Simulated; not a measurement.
CH$_{2}$O$_{2}$S, singlet: a pair in one relaxed arrangement.

The input file, in.yaml:

```yaml
crystal:
  periodic: [false, false, false]
  atoms:
    - {symbol: S, position_ang: [0.441438, -0.554269, -1.543667]}
    - {symbol: H, position_ang: [0.666070, 0.722259, -1.889354]}
    - {symbol: H, position_ang: [-0.853352, -0.482191, -1.886882]}
    - {symbol: O, position_ang: [-0.997200, -0.606317, 1.773402]}
    - {symbol: C, position_ang: [-0.082907, 0.102466, 1.765519]}
    - {symbol: O, position_ang: [0.825951, 0.818051, 1.780983]}
basis:
  gaussian: {orbitals: STO-3G}
hamiltonian: {xc: hf}
```

Command:

```bash
dft run in.yaml --threads 4 --pin off --events-out ev --progress --plain --max-ram 9574MiB
```

Output of the program:

```
Functional definition: HF
  name "HF"
  cite "Fock, Z. Phys. 61, 126 (1930) doi:10.1007/BF01340294"
  parent pbe
  exchange = exact_x
  correlation = 0
331 factors; integrals over basis functions are off by at most 2.4e-5 eV
mean field evaluation 1: about -15761.7176 eV, gradient 3.8e1 eV
mean field evaluation 2: about -15761.7764 eV, gradient 3.8e1 eV
mean field evaluation 4: about -15765.6284 eV, gradient 8.8e-1 eV
mean field evaluation 8: about -15765.6283 eV, gradient 2.4e-5 eV
mean field -15765.62834731 eV, -579.3761554368 hartree, gradient 6.6e-5 eV, S^2 0.000000; 0 other end points of the search recorded, 0 dependent functions left out
reference -15765.62834731 eV, -579.3761554368 hartree; 20, 20 occupied and 6, 6 virtual orbitals, 331 factors
Total energy: -15765.62834731 eV, -579.3761554368 hartree
```

The lines “mean field evaluation” count trial sets of orbitals through the whole run, from several starts and some on an approximate energy, so they need not fall steadily or lie above the final value.

Hardware: 4 CPU threads of an Intel Xeon Platinum 8488C, shared host. Wall time about 0.1 s.
